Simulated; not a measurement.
With plane-wave PAW PBEsol, Au in the fcc (Cu type) structure (Fm-3m) relaxes to a = 4.082 Å. Au has 12 nearest neighbours from 2.89 Å (cuboctahedral).

Electronic character: metallic (no gap).

Measured, for comparison: a (Å) 4.062 [static lattice; 0 K; as given in Daniel Mejia-Rodriguez, S. B. Trickey, Physical review. B. (2018), arXiv:1807.09216] against 4.082. The calculation is for a static lattice.

Symmetry was held in the PBEsol relaxation. Scalar-relativistic: spin–orbit coupling is off unless named, which matters more the heavier the elements.

Potentials: the earlier of the program's two PAW sets. The files were generated under PBE; for other functionals the program regenerates the frozen cores, and for LDA and PBEsol the local potential too.
